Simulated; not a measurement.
Input:

Ge:
Space group Fd-3m, origin choice 1 (No. 227); a = 5.6755 Å, b = 5.6755 Å, c = 5.6755 Å, α = 90.00°, β = 90.00°, γ = 90.00°

| atom | site | symmetry | x | y | z |
|---|---|---|---|---|---|
| Ge | 8b | -43m | 0.5000 | 0.5000 | 0.5000 |
(The calculation used a cell of 2 atoms; values per cell refer to that cell.)

This is the PBEsol-relaxed structure.

### Question
All from plane-wave PAW PBEsol, unless another level is named. Predict the electronic character.

### Answer
no gap, with almost no states at the Fermi level (zero-gap or semimetallic).

### Question
What about the HSE06 gap on the PBEsol cell?

### Answer
0.77 eV (a hybrid on a coarse mesh can open a false gap in a semimetal).

### Question
Give the gap with spin–orbit coupling.

### Answer
none (metallic).

Symmetry was held in the PBEsol relaxation. The measured gap is 0.79 eV (static lattice; measured zero-point renormalisation of 52 meV added back; as given in Anna Miglio, Véronique Brousseau-Couture, Emile Godbout et al., npj Computational Materials (2020), arXiv:2011.12765), which this level misses. Scalar-relativistic: spin–orbit coupling is off unless named, which matters more the heavier the elements.

Potentials: the earlier of the program's two PAW sets. The files were generated under PBE; for other functionals the program regenerates the frozen cores, and for LDA and PBEsol the local potential too.
